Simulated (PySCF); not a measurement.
# CISD/STO-6G run of OCS (carbonyl sulfide)

Aim: the vertical singlet–triplet gap of OCS (carbonyl sulfide) at CISD/STO-6G, from 2 runs. 

The calculation is run with PySCF 2.14.0.

7 further runs of the same task are left out: 7 set aside as unsound or not needed.

**Experimental background.**

Microwave absorption spectroscopy gives ground-state bond lengths of $116 \pm 2$ pm for O–C and $156 \pm 3$ pm for C–S, quoted from earlier work [4]. These margins are unusually wide for microwave work on so small a molecule.

Laser-induced electron diffraction images the molecule within femtoseconds of ionization. For a cold beam of nearly pure ground-state OCS, a fit of scattering theory to the data gives $115 \pm 3$ pm for O–C and $155 \pm 4$ pm for C–S [4]. Both agree with the microwave values within the uncertainties. Freeing the O–S distance in the fit gives 270 pm, which the source takes as a linear molecule without sign of stretching [4].

Infrared spectroscopy of ices gives band positions for OCS in condensed surroundings. The C–O stretch lies at $2049\ \mathrm{cm^{-1}}$ in solid OCS on compact amorphous solid water at 10 K [2], and near $2040\ \mathrm{cm^{-1}}$ for OCS formed in irradiated CO:H$_2$S ice at 6 and 25 K [3]. In irradiated $^{13}$C$^{18}$O:CS$_2$ ice at 7 K, $^{18}$O$^{13}$CS is clearly identified at $1955\ \mathrm{cm^{-1}}$, whereas the $^{18}$OCS feature at $2009\ \mathrm{cm^{-1}}$ overlaps with C$_3$S$_2$ bands [3]. A band at $860\ \mathrm{cm^{-1}}$, seen when OCS and H atoms are codeposited on the water ice at 10 K, is assigned to the C–S stretch [2]. A harmonic calculation on the free molecule should place the C–O stretch higher, because anharmonicity lowers the fundamental by roughly $30\ \mathrm{cm^{-1}}$ and the ice lowers it further.

Infrared measurements in liquid argon give complexation enthalpies, from which energies for the isolated tetrel-bonded complexes are derived with large computed solvation, thermal and zero-point corrections: $-14.1 \pm 0.9$ kJ/mol with trimethylamine and $-13.6 \pm 1.2$ kJ/mol with dimethyl ether [1]. The difference lies within the uncertainties.

The experimental dipole moment, quoted from earlier work, is 0.715 D, described as pointing from O to S [1].

Sources

[1] "A Combined Experimental/Quantum-Chemical Study of Tetrel, Pnictogen, and Chalcogen Bonds of Linear Triatomic Molecules" (2021, doi:10.3390/molecules26226767)
[2] "Successive H-atom addition to solid OCS on compact amorphous solid water" (2021, arXiv:2109.02296)
[3] "Ice origins of OCS and chemistry of CS2-bearing ice mantles" (2024, arXiv:2410.07736)
[4] "Atomic-resolution imaging of carbonyl sulfide by laser-induced electron diffraction" (2019, arXiv:1905.03541)

The runs below aren't set against these values.

### Step 1. The molecule

The species is OCS (3 atoms), meant as a singlet with charge 0. SMILES: `O=C=S`. The shape is that of a PBE0-D4/def2-TZVP optimisation.

Bond lengths: O1–C2 1.152 Å, C2–S3 1.558 Å. Angles: O1–C2–S3 180.0°.

### Step 2. A single-point energy at CISD/STO-6G

job.py reads:

```python
from pyscf import gto, ci

system = gto.M(
    atom='O 0.921990 0.684410 0.582150; C 0.096740 0.071800 0.061080; S -1.018720 -0.756210 -0.643230',
    basis='sto-6g',
    spin=0,
    verbose=3,
    charge=0,
    max_memory=1860,
)

calc0 = system.RHF()
calc0.conv_tol = 1e-10
calc0.kernel()
if not calc0.converged:
    calc0 = calc0.newton().run(calc0.mo_coeff, calc0.mo_occ)

cisd = ci.CISD(calc0, frozen=7)
cisd.kernel()
etot = cisd.e_tot
print('E(%s) = %.9f' % ('CISD', etot))
```

Started as:

```
$ OMP_NUM_THREADS=1 python job.py
```

The program printed:

```text
converged SCF energy = -508.474055211443
E(RCISD) = -508.6403487252171  E_corr = -0.1662935137743471
E(CISD) = -508.640348725
```

It took 0.74 s on 1 thread of Arm Neoverse V2, shared host; peak memory 0.12 GiB.

### Step 3. The triplet at the same level

input.py reads:

```python
from pyscf import gto, ci

mol = gto.Mole()
mol.atom = '''
O      0.921990     0.684410     0.582150
C      0.096740     0.071800     0.061080
S     -1.018720    -0.756210    -0.643230
'''
mol.charge = 0
mol.spin = 2
mol.basis = 'sto-6g'
mol.max_memory = 1860
mol.verbose = 3
mol.build()

myscf = mol.UHF()
myscf.conv_tol = 1e-10
myscf.kernel()
if not myscf.converged:
    myscf = myscf.newton().run(myscf.mo_coeff, myscf.mo_occ)

cisd = ci.CISD(myscf, frozen=7)
cisd.kernel()
e_tot = cisd.e_tot
print(f'total energy: {e_tot:.8f} hartree')
```

Started as:

```
$ OMP_NUM_THREADS=1 python input.py
```

The program printed:

```text
WARN: HOMO 0.168381015255064 >= LUMO -0.286800162807572

converged SCF energy = -508.33132884303  <S^2> = 2.0043022  2S+1 = 3.0028667
E(UCISD) = -508.4533565529554  E_corr = -0.1220277099249489
total energy: -508.45335655 hartree
```

Run time: 0.86 s. Hardware: 1 thread of Arm Neoverse V2, shared host; peak memory 0.12 GiB.

### Step 4. Outcome

At CISD/STO-6G, 7 core orbitals frozen:

| quantity | value |
| --- | --- |
| singlet: total energy | -508.64035 Eh |
| singlet: dipole moment (Hartree–Fock density) | 0.19 D |
| singlet: HOMO energy (Hartree–Fock orbitals) | -7.65 eV |
| singlet: LUMO energy (Hartree–Fock orbitals) | 7.54 eV |
| singlet: HOMO–LUMO gap (Hartree–Fock orbitals) | 15.20 eV |
| singlet: correlation energy (7 core orbitals frozen) | -166.3 mEh |
| triplet: total energy | -508.45336 Eh |
| triplet: dipole moment (Hartree–Fock density) | 1.80 D |
| triplet: HOMO energy (Hartree–Fock orbitals) (highest over α and β) | -3.85 eV |
| triplet: LUMO energy (Hartree–Fock orbitals) (lowest over α and β) | 3.43 eV |
| triplet: correlation energy (7 core orbitals frozen) | -122.0 mEh |
| triplet: ⟨S²⟩ of the reference determinant | 2.004 |
| vertical energy of the triplet above the singlet | 5.088 eV |

At this shape the triplet lies 5.09 eV (491 kJ/mol) above the singlet. In a minimal basis such a difference can be off by several eV, whatever the method.
